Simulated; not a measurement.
InAs:
Space group F-43m (No. 216); a = 6.087 Å, b = 6.087 Å, c = 6.087 Å, α = 90.00°, β = 90.00°, γ = 90.00°

```csv
atom,site,symmetry,x,y,z
In,4a,-43m,0.0000,0.0000,0.0000
As,4c,-43m,0.2500,0.2500,0.2500
```
(The calculation used a cell of 2 atoms; values per cell refer to that cell.)

Relaxed with PBEsol. PBEsol in a plane-wave PAW code gives no gap.

Problem. What gap does HSE06 give on the same cell (PAW)?

Solution. 0.42 eV. The hybrid was solved on a coarser mesh and at special points; the gap given is the minimum over both. On such a mesh it can open a false gap in a semimetal.

```csv
k,v1 PBEsol,c1 PBEsol,v1 HSE06,c1 HSE06
Γ,0.00,0.00,0.00,0.42
X,-2.27,1.48,[?],[?]
L,-0.97,0.84,[?],[?]
W,-2.82,4.10,[?],[?]
K,-1.91,2.03,[?],[?]
```

Problem. Top valence (v1) and lowest conduction level (c1) in eV from each method's valence maximum (which need not be a listed point): supply the withheld HSE06 values.

Solution. 
- L, v1 HSE06: -1.04
- L, c1 HSE06: 1.59
- W, v1 HSE06: -3.01
- W, c1 HSE06: 4.97
- K, v1 HSE06: -2.06
- K, c1 HSE06: 2.75
- X, v1 HSE06: -2.46
- X, c1 HSE06: 2.14

Cost on shared cores: the PBEsol run (SCF on a 12×12×12 mesh, then bands and DOS) around 26 core-seconds (rough), the HSE06 run (SCF on 6×6×6, then a few points) very roughly 90 core-seconds; the tasks are unlike.

Symmetry was held in the PBEsol relaxation. The measured gap is 0.44 eV (E0, Γ; static lattice; as given in arXiv:2302.06325), which this level misses. Scalar-relativistic: spin–orbit coupling is off unless named, which matters more the heavier the elements.

Potentials: the earlier of the program's two PAW sets. The files were generated under PBE; for other functionals the program regenerates the frozen cores, and for LDA and PBEsol the local potential too.
